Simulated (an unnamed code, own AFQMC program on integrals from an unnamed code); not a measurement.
# BC+ (singlet): AFQMC on the coupled-cluster ladder at distance B1–C2 = 1.528 Å, cc-pVDZ

How near does AFQMC come to the top of the ladder for BC+ (singlet)?

Program: unnamed code, Gaussian basis, and an in-house AFQMC program on its integrals; all values are calculated. Level of theory: cc-pVDZ, frozen cores. These are calculated values, not measurements.

The runs, in order: Full CI; PBE (unrestricted); CCSD(T) on RHF; r2SCAN (unrestricted); PBE0 (unrestricted); Full CI; B3LYP (unrestricted); CCSDT(Q) on RHF; wB97M-V (unrestricted); B2PLYP (unrestricted); CCSDTQ on RHF; Phaseless AFQMC, CISD trial on RHF; Phaseless AFQMC, single-determinant trial on RHF; UHF; CCSD(T) on UHF; Full CI in the symmetry of the determinant; CCSDT(Q) on UHF; CCSDTQ on UHF; Phaseless AFQMC, CISD trial on UHF; Phaseless AFQMC, single-determinant trial on UHF.

8 further runs of the same task are left out: 8 that didn't finish. Runs told in other sessions of the task aren't counted.

**1. What is computed**

The geometry derives from a PBE0/def2-TZVP stationary point (not a proven minimum). One bond is set to the value named and the two fragments are kept rigid.

2 atoms, charge 1, spin multiplicity 1.

Atoms are counted from 1 here; the program's logs count them from 0.

Bond lengths: B1–C2 1.528 Å.

Geometry (Å):

```xyz
2

B     0.00000    0.00000    0.00000
C     0.00000    0.00000    1.52820
```

**2. Full CI**

The input, in.yaml:

```yaml
crystal:
  periodic: [false, false, false]
  atoms:
    - {symbol: B, position_ang: [0.000000, 0.000000, 0.000000]}
    - {symbol: C, position_ang: [0.000000, 0.000000, 1.528200]}
basis:
  gaussian: {orbitals: cc-pVDZ}
total_charge: 1
correlation: {method: fci, electrons: outside_noble_gas}
```

Run with:

```bash
dft run in.yaml --threads 1 --pin off --events-out ev --progress --plain --max-ram 24576MiB --backend cuda --devices 0, --max-vram 18GiB
```

Standard output, cut to the lines that bear on the results:

```text
Functional definition: HF
  name "HF"
  cite "Fock, Z. Phys. 61, 126 (1930) doi:10.1007/BF01340294"
  parent pbe
[...]
493 factors; integrals over basis functions are off by at most 1.5e-7 eV
[...]
mean field -1683.16338237 eV, -61.8551134131 hartree, gradient 1.1e-6 eV, S^2 0.000000; 12 other end points of the search recorded, 0 dependent functions left out; unrestricted orbitals would lower it
unrestricted determinant -1686.07500823 eV, -61.9621136898 hartree, S^2 1.7531
2 core orbitals not correlated: weight in the atoms' cores, before any rotation towards them, 1.000 or more for the frozen orbitals, at most 0.000 for the correlated occupied ones
reference -1682.95033336 eV, -61.8472840064 hartree; 3, 3 occupied and 23, 23 virtual orbitals, 493 factors
state -1689.44270908 eV, -62.0858744134 hartree
Total energy: -1689.44270908 eV, -62.0858744134 hartree
```

Wall time 4.6 s (1 × NVIDIA H100 80GB HBM3 with 1 thread of AMD EPYC 7R13 (Zen 3), shared host); peak host memory 1.5 GiB.

From the report: 1,690,944 determinants, symmetry A1.

**3. PBE (unrestricted)**

in.yaml: that of step 2 with these lines changed.

```diff
@@ -8,2 +8,4 @@
 total_charge: 1
-correlation: {method: fci, electrons: outside_noble_gas}
+magnetization: {spin_polarized: true, initial_magnetization: 0}
+hamiltonian: {xc: {name: PBE}}
+output: {orbitals: {seedname: orbitals}}
```

Run with:

```bash
dft run in.yaml --threads 1 --pin off --events-out ev --progress --plain --max-ram 8192MiB --backend cpu
```

Standard output, cut to the lines that bear on the results:

```text
Functional definition: PBE
  name "PBE"
  cite "Perdew, Burke & Ernzerhof, Phys. Rev. Lett. 77, 3865 (1996) doi:10.1103/PhysRevLett.77.3865"
  parent pbe
[...]
334 factors; their error is unknown
[...]
mean field -1691.85535670 eV, -62.1745375781 hartree, gradient 3.9e-6 eV, S^2 1.419005; 22 other end points of the search recorded, 0 dependent functions left out
reference -1691.85538177 eV, -62.1745384994 hartree; 5, 5 occupied and 23, 23 virtual orbitals, 334 factors
Total energy: -1691.85538177 eV, -62.1745384994 hartree
```

Wall time 2.9 s (1 thread of AMD EPYC 7R13 (Zen 3), shared host); peak memory 1.5 GiB.

From the report: ⟨S²⟩ of the determinant 1.419 (pure singlet: 0.00). The determinant of PBE (⟨S²⟩ 1.42) is far from a pure spin state, so its energy mixes those of several spin states; that is harmless only where they are near-degenerate.

**4. CCSD(T) on RHF**

The input, in.yaml:

```yaml
crystal:
  periodic: [false, false, false]
  atoms:
    - {symbol: B, position_ang: [0.000000, 0.000000, 0.000000]}
    - {symbol: C, position_ang: [0.000000, 0.000000, 1.528200]}
basis:
  gaussian: {orbitals: cc-pVDZ}
total_charge: 1
magnetization: {spin_polarized: false}
correlation: {method: ccsd_t, electrons: outside_noble_gas, hamiltonian_folder: ham}
```

Run with:

```bash
dft run in.yaml --threads 1 --pin off --events-out ev --progress --plain --max-ram 24576MiB --backend cuda --devices 0, --max-vram 18GiB
```

Standard output, cut to the lines that bear on the results:

```text
Functional definition: HF
  name "HF"
  cite "Fock, Z. Phys. 61, 126 (1930) doi:10.1007/BF01340294"
  parent pbe
[...]
266 factors; integrals over basis functions are off by at most 1.3e-3 eV
[...]
mean field -1683.16337884 eV, -61.8551132834 hartree, gradient 2.7e-6 eV, S^2 0.000000; 13 other end points of the search recorded, 0 dependent functions left out; unrestricted orbitals would lower it
[...]
2 core orbitals not correlated: weight in the atoms' cores, before any rotation towards them, 1.000 or more for the frozen orbitals, at most 0.000 for the correlated occupied ones
reference -1682.95032871 eV, -61.8472838355 hartree; 3, 3 occupied and 23, 23 virtual orbitals, 266 factors
second order -4.76717969 eV of doubles, -0.00000000 eV of singles
cycle   1  -5.80630812 eV  change    1.6e-6 eV  update   4.9e-6
perturbative correction -0.44997362 eV, -0.0165362256 hartree
Total energy: -1689.20661045 eV, -62.0771979488 hartree
```

It took 6 s on 1 × NVIDIA H100 80GB HBM3 with 1 thread of AMD EPYC 7R13 (Zen 3), shared host; peak host memory 1.5 GiB.

From the report: correlation -6.2563 eV; T1 0.050; largest double amplitude 0.29.

This run also writes the integrals to the folder ham.

**5. r2SCAN (unrestricted)**

in.yaml: that of step 4 with these lines changed.

```diff
@@ -8,3 +8,3 @@
 total_charge: 1
-magnetization: {spin_polarized: false}
-correlation: {method: ccsd_t, electrons: outside_noble_gas, hamiltonian_folder: ham}
+magnetization: {spin_polarized: true, initial_magnetization: 0}
+hamiltonian: {xc: {name: r2SCAN}}
```

Run with:

```bash
dft run in.yaml --threads 1 --pin off --events-out ev --progress --plain --max-ram 8192MiB --backend cpu
```

Standard output, cut to the lines that bear on the results:

```text
Functional definition: r2SCAN
  name "r2SCAN"
  cite "Furness, Kaplan, Ning, Perdew & Sun, J. Phys. Chem. Lett. 11, 8208 (2020) doi:10.1021/acs.jpclett.0c02405"
  cite "Furness, Kaplan, Ning, Perdew & Sun, J. Phys. Chem. Lett. 11, 9248 (2020) doi:10.1021/acs.jpclett.0c03077"
  parent r2scan
[...]
334 factors; their error is unknown
[...]
mean field -1693.46991516 eV, -62.2338715070 hartree, gradient 2.4e-6 eV, S^2 1.678370; 12 other end points of the search recorded, 0 dependent functions left out
reference -1693.46992322 eV, -62.2338718032 hartree; 5, 5 occupied and 23, 23 virtual orbitals, 334 factors
Total energy: -1693.46992322 eV, -62.2338718032 hartree
```

It took 4.5 s on 1 thread of AMD EPYC 7R13 (Zen 3), shared host; peak memory 1.5 GiB.

From the report: ⟨S²⟩ of the determinant 1.678 (pure singlet: 0.00). The determinant of r2SCAN (⟨S²⟩ 1.68) is far from a pure spin state, so its energy mixes those of several spin states; that is harmless only where they are near-degenerate.

**6. PBE0 (unrestricted)**

in.yaml: that of step 5 with these lines changed.

```diff
@@ -9,2 +9,3 @@
 magnetization: {spin_polarized: true, initial_magnetization: 0}
-hamiltonian: {xc: {name: r2SCAN}}
+hamiltonian: {xc: {name: PBE0}}
+output: {orbitals: {seedname: orbitals}}
```

The command is unchanged.

Standard output, cut to the lines that bear on the results:

```text
Functional definition: PBE0
  name "PBE0"
  cite "Adamo & Barone, J. Chem. Phys. 110, 6158 (1999) doi:10.1063/1.478522"
  cite "Perdew, Burke & Ernzerhof, Phys. Rev. Lett. 77, 3865 (1996) doi:10.1103/PhysRevLett.77.3865"
  parent pbe
[...]
266 factors; integrals over basis functions are off by at most 1.3e-3 eV
[...]
mean field -1691.96017552 eV, -62.1783895987 hartree, gradient 7.0e-6 eV, S^2 1.642256; 8 other end points of the search recorded, 0 dependent functions left out
reference -1691.96019455 eV, -62.1783902980 hartree; 5, 5 occupied and 23, 23 virtual orbitals, 266 factors
Total energy: -1691.96019455 eV, -62.1783902980 hartree
```

It took 1.7 s on 1 thread of AMD EPYC 7R13 (Zen 3), shared host; peak memory 1.5 GiB.

From the report: ⟨S²⟩ of the determinant 1.642 (pure singlet: 0.00). The determinant of PBE0 (⟨S²⟩ 1.64) is far from a pure spin state, so its energy mixes those of several spin states; that is harmless only where they are near-degenerate.

**7. Full CI**

The input, in.yaml:

```yaml
hamiltonian:
  integrals:
    folder: ../ham
correlation: {method: fci}
```

Run with:

```bash
dft run in.yaml --threads 1 --pin off --events-out ev --progress --plain --max-ram 24576MiB --backend cuda --devices 0, --max-vram 18GiB
```

Standard output:

```text
Functional definition: HF
  name "HF"
  cite "Fock, Z. Phys. 61, 126 (1930) doi:10.1007/BF01340294"
  parent pbe
  exchange = exact_x
  correlation = 0
reference -1682.95032871 eV, -61.8472838355 hartree; 3, 3 occupied and 23, 23 virtual orbitals, 266 factors
state -1689.44269273 eV, -62.0858738123 hartree
Total energy: -1689.44269273 eV, -62.0858738123 hartree
```

Wall time 3.2 s (1 × NVIDIA H100 80GB HBM3 with 1 thread of AMD EPYC 7R13 (Zen 3), shared host); peak host memory 1.5 GiB.

From the report: 1,690,944 determinants.

**8. B3LYP (unrestricted)**

The input, in.yaml:

```yaml
crystal:
  periodic: [false, false, false]
  atoms:
    - {symbol: B, position_ang: [0.000000, 0.000000, 0.000000]}
    - {symbol: C, position_ang: [0.000000, 0.000000, 1.528200]}
basis:
  gaussian: {orbitals: cc-pVDZ}
total_charge: 1
magnetization: {spin_polarized: true, initial_magnetization: 0}
hamiltonian: {xc: {name: B3LYP}}
```

Run with:

```bash
dft run in.yaml --threads 1 --pin off --events-out ev --progress --plain --max-ram 8192MiB --backend cpu
```

Standard output, cut to the lines that bear on the results:

```text
Functional definition: B3LYP
  name "B3LYP"
  cite "Stephens, Devlin, Chabalowski & Frisch, J. Phys. Chem. 98, 11623 (1994) doi:10.1021/j100096a001"
  cite "Becke, Phys. Rev. A 38, 3098 (1988) doi:10.1103/PhysRevA.38.3098"
  cite "Lee, Yang & Parr, Phys. Rev. B 37, 785 (1988) doi:10.1103/PhysRevB.37.785"
  cite "Vosko, Wilk & Nusair, Can. J. Phys. 58, 1200 (1980) doi:10.1139/p80-159"
[...]
266 factors; integrals over basis functions are off by at most 1.3e-3 eV
[...]
mean field -1694.34379254 eV, -62.2659859085 hartree, gradient 6.6e-6 eV, S^2 1.544265; 16 other end points of the search recorded, 0 dependent functions left out
reference -1694.34395601 eV, -62.2659919157 hartree; 5, 5 occupied and 23, 23 virtual orbitals, 266 factors
Total energy: -1694.34395601 eV, -62.2659919157 hartree
```

Run time: 2.1 s. Hardware: 1 thread of AMD EPYC 7R13 (Zen 3), shared host; peak memory 1.5 GiB.

From the report: ⟨S²⟩ of the determinant 1.544 (pure singlet: 0.00). The determinant of B3LYP (⟨S²⟩ 1.54) is far from a pure spin state, so its energy mixes those of several spin states; that is harmless only where they are near-degenerate.

**9. CCSDT(Q) on RHF**

in.yaml: that of step 8 with these lines changed.

```diff
@@ -8,3 +8,3 @@
 total_charge: 1
-magnetization: {spin_polarized: true, initial_magnetization: 0}
-hamiltonian: {xc: {name: B3LYP}}
+magnetization: {spin_polarized: false}
+correlation: {method: ccsdt_q, electrons: outside_noble_gas}
```

Run with:

```bash
dft run in.yaml --threads 1 --pin off --events-out ev --progress --plain --max-ram 24576MiB --backend cuda --devices 0, --max-vram 18GiB
```

Standard output, cut to the lines that bear on the results:

```text
Functional definition: HF
  name "HF"
  cite "Fock, Z. Phys. 61, 126 (1930) doi:10.1007/BF01340294"
  parent pbe
[...]
493 factors; integrals over basis functions are off by at most 1.5e-7 eV
[...]
mean field -1683.16338237 eV, -61.8551134131 hartree, gradient 1.1e-6 eV, S^2 0.000000; 13 other end points of the search recorded, 0 dependent functions left out; unrestricted orbitals would lower it
[...]
reference -1682.95033336 eV, -61.8472840064 hartree; 3, 3 occupied and 23, 23 virtual orbitals, 493 factors
second order -4.76720357 eV of doubles, -0.00000000 eV of singles
cycle   1  -5.06554540 eV  change   -3.0e-1 eV  update   1.6e-1
[...]
cycle  28  -6.32655394 eV  change   -1.4e-7 eV  update   1.4e-7
perturbative correction -0.11536921 eV, -0.0042397401 hartree
Total energy: -1689.39225651 eV, -62.0840203157 hartree
```

Wall time 4.5 s (1 × NVIDIA H100 80GB HBM3 with 1 thread of AMD EPYC 7R13 (Zen 3), shared host); peak host memory 1.5 GiB.

From the report: correlation -6.4419 eV; T1 0.053; largest double amplitude 0.46.

**10. wB97M-V (unrestricted)**

in.yaml: that of step 9 with these lines changed.

```diff
@@ -8,3 +8,4 @@
 total_charge: 1
-magnetization: {spin_polarized: false}
-correlation: {method: ccsdt_q, electrons: outside_noble_gas}
+magnetization: {spin_polarized: true, initial_magnetization: 0}
+hamiltonian: {xc: {name: wB97M-V}}
+output: {orbitals: {seedname: orbitals}}
```

Run with:

```bash
dft run in.yaml --threads 1 --pin off --events-out ev --progress --plain --max-ram 8192MiB --backend cpu
```

Standard output, cut to the lines that bear on the results:

```text
Functional definition: wB97M-V
  name "wB97M-V"
  cite "Mardirossian & Head-Gordon, J. Chem. Phys. 144, 214110 (2016) doi:10.1063/1.4952647"
  cite "Becke, J. Chem. Phys. 107, 8554 (1997) doi:10.1063/1.475007"
  cite "Vydrov & Van Voorhis, J. Chem. Phys. 133, 244103 (2010) doi:10.1063/1.3521275"
  # Of w^i u^j: cxij and so on, Table III.
[...]
  gx(w, u) = 1 - cx + cx01*u + cx10*w
[...]
266 factors; integrals over basis functions are off by at most 1.3e-3 eV
85 factors; integrals over basis functions are off by at most 3.3e-5 eV
[...]
mean field -1693.39135634 eV, -62.2309845237 hartree, gradient 1.2e-5 eV, S^2 1.423764; 13 other end points of the search recorded, 0 dependent functions left out
reference -1693.39138271 eV, -62.2309854926 hartree; 5, 5 occupied and 23, 23 virtual orbitals, 266 factors
Total energy: -1693.39138271 eV, -62.2309854926 hartree
```

It took 4.7 s on 1 thread of AMD EPYC 7R13 (Zen 3), shared host; peak memory 1.5 GiB.

From the report: ⟨S²⟩ of the determinant 1.424 (pure singlet: 0.00). The determinant of wB97M-V (⟨S²⟩ 1.42) is far from a pure spin state, so its energy mixes those of several spin states; that is harmless only where they are near-degenerate.

**11. B2PLYP (unrestricted)**

in.yaml: that of step 10 with these lines changed.

```diff
@@ -9,3 +9,3 @@
 magnetization: {spin_polarized: true, initial_magnetization: 0}
-hamiltonian: {xc: {name: wB97M-V}}
-output: {orbitals: {seedname: orbitals}}
+hamiltonian: {xc: {name: B2PLYP}}
+correlation: {electrons: outside_noble_gas}
```

The command is unchanged.

Standard output, cut to the lines that bear on the results:

```text
Functional definition: B2PLYP
  name "B2PLYP"
  cite "Grimme, J. Chem. Phys. 124, 034108 (2006) doi:10.1063/1.2148954"
  cite "Becke, Phys. Rev. A 38, 3098 (1988) doi:10.1103/PhysRevA.38.3098"
  cite "Lee, Yang & Parr, Phys. Rev. B 37, 785 (1988) doi:10.1103/PhysRevB.37.785"
[...]
266 factors; integrals over basis functions are off by at most 1.3e-3 eV
[...]
mean field -1691.55148956 eV, -62.1633706666 hartree, gradient 2.2e-6 eV, S^2 1.650444; 16 other end points of the search recorded, 0 dependent functions left out
2 core orbitals not correlated: weight in the atoms' cores, before any rotation towards them, 1.000 or more for the frozen orbitals, at most 0.000 for the correlated occupied ones
reference -1691.55159457 eV, -62.1633745257 hartree; 3, 3 occupied and 23, 23 virtual orbitals, 266 factors
second order -3.20852030 eV of doubles, -0.00000000 eV of singles
Total energy: -1692.41789505 eV, -62.1952104812 hartree
```

Run time: 2 s. Hardware: 1 thread of AMD EPYC 7R13 (Zen 3), shared host; peak memory 1.5 GiB.

From the report: ⟨S²⟩ of the determinant 1.650 (pure singlet: 0.00). The determinant of B2PLYP (⟨S²⟩ 1.65) is far from a pure spin state, so its energy mixes those of several spin states; that is harmless only where they are near-degenerate.

**12. CCSDTQ on RHF**

The input, in.yaml:

```yaml
crystal:
  periodic: [false, false, false]
  atoms:
    - {symbol: B, position_ang: [0.000000, 0.000000, 0.000000]}
    - {symbol: C, position_ang: [0.000000, 0.000000, 1.528200]}
basis:
  gaussian: {orbitals: cc-pVDZ}
total_charge: 1
magnetization: {spin_polarized: false}
correlation: {method: ccsdtq, electrons: outside_noble_gas}
```

Run with:

```bash
dft run in.yaml --threads 1 --pin off --events-out ev --progress --plain --max-ram 24576MiB --backend cuda --devices 0, --max-vram 18GiB
```

Standard output, cut to the lines that bear on the results:

```text
Functional definition: HF
  name "HF"
  cite "Fock, Z. Phys. 61, 126 (1930) doi:10.1007/BF01340294"
  parent pbe
[...]
493 factors; integrals over basis functions are off by at most 1.5e-7 eV
[...]
mean field -1683.16338237 eV, -61.8551134131 hartree, gradient 1.1e-6 eV, S^2 0.000000; 13 other end points of the search recorded, 0 dependent functions left out; unrestricted orbitals would lower it
[...]
reference -1682.95033336 eV, -61.8472840064 hartree; 3, 3 occupied and 23, 23 virtual orbitals, 493 factors
second order -4.76720357 eV of doubles, -0.00000000 eV of singles
cycle   1  -5.06554540 eV  change   -3.0e-1 eV  update   1.6e-1
[...]
cycle  40  -6.48287942 eV  change   -1.2e-7 eV  update   3.7e-7
WARN: these amplitudes may be one of several solutions (largest doubles amplitude 0.92, level shift 0.00 eV)
Total energy: -1689.43321278 eV, -62.0855254308 hartree
```

It took 8 s on 1 × NVIDIA H100 80GB HBM3 with 1 thread of AMD EPYC 7R13 (Zen 3), shared host; peak host memory 1.5 GiB.

From the report: correlation -6.4829 eV; T1 0.054; largest double amplitude 0.92. The report flags that the cluster equations may have other roots.

**13. Phaseless AFQMC, CISD trial on RHF**

It reads the integrals that the CCSD(T) run on this determinant wrote.

Run with:

```bash
afqmc ham --method phaseless --trial cisd --walkers 4000 --populations 20 --least-time 60 --time-step 0.005 --steps-per-block 50 --equilibration-blocks 28 --max-blocks 4000 --target-error 0.00015 --factor-cut 1e-05 --seed 6944 --release-times 0.24,0.51,0.99,1.62,2.4 --release-step 0.03 --release-every 3 --taylor-order 6
```

Standard output:

```text
orbitals 26  electrons 3 3  factors 182 of 266
reference energy -61.84728384 Eh
CCSD correlation -0.21337734 Eh in 17 cycles, weight of the determinant in the CISD state 0.7770
energy of the start -62.060635 Eh
 block  time / (1/Eh)  mean weight  energy / Eh
     1     0.250  0.9999  -62.059038
     2     0.500  1.0001  -62.060701
     3     0.750  0.9999  -62.062919
     4     1.000  1.0001  -62.065328
     5     1.250  1.0000  -62.067518
     6     1.500  1.0000  -62.070343
     7     1.750  1.0001  -62.071149
     8     2.000  1.0000  -62.071222
     9     2.250  1.0000  -62.072190
    10     2.500  0.9999  -62.070410
    17     4.250  1.0002  -62.076625
    25     6.250  1.0000  -62.075650
    33     8.250  0.9998  -62.075481
    41    10.250  1.0001  -62.074686
    49    12.250  0.9999  -62.073066
    57    14.250  1.0001  -62.072956
    65    16.250  0.9996  -62.071822
    73    18.250  1.0003  -62.073248
    81    20.250  1.0003  -62.073171
    89    22.250  1.0002  -62.072157
    97    24.250  1.0000  -62.074969
   105    26.250  1.0003  -62.074303
   113    28.250  0.9997  -62.073031
   121    30.250  1.0002  -62.072613
   129    32.250  1.0004  -62.073050
   137    34.250  1.0001  -62.074108
   145    36.250  1.0000  -62.074036
   153    38.250  1.0002  -62.073147
   161    40.250  0.9998  -62.073858
   169    42.250  0.9999  -62.073173
   177    44.250  1.0002  -62.072963
   185    46.250  1.0001  -62.074594
   193    48.250  0.9997  -62.073716
   201    50.250  1.0004  -62.075851
   209    52.250  0.9997  -62.075562
   217    54.250  1.0002  -62.073497
   225    56.250  1.0002  -62.076775
   233    58.250  1.0001  -62.074035
   241    60.250  1.0000  -62.073268
   249    62.250  1.0000  -62.074019
   257    64.250  1.0000  -62.073411
   265    66.250  1.0002  -62.073399
   273    68.250  1.0000  -62.072538
   281    70.250  0.9998  -62.071700
   289    72.250  1.0003  -62.076666
   297    74.250  1.0001  -62.076175
   305    76.250  1.0000  -62.069798
   313    78.250  0.9996  -62.070511
   321    80.250  1.0000  -62.075958
error from the spread of 20 populations
released: time / (1/Eh)  energy / Eh  error  mean overlap
  0.24  -62.075469  0.000124  0.9988
  0.51  -62.076453  0.000142  0.9995
  0.99  -62.077895  0.000176  1.0025
  1.62  -62.078920  0.000221  1.0028
  2.40  -62.079681  0.000261  1.0056
energy -62.074005 +/- 0.000144 Eh
```

Hardware: 1 × NVIDIA H100 80GB HBM3 with 2 threads of AMD EPYC 7R13 (Zen 3), shared host.

Energy -1689.1197 ± 0.0039 eV. Caveats: constraint bias not in the error.

[end of part 1 of 2]
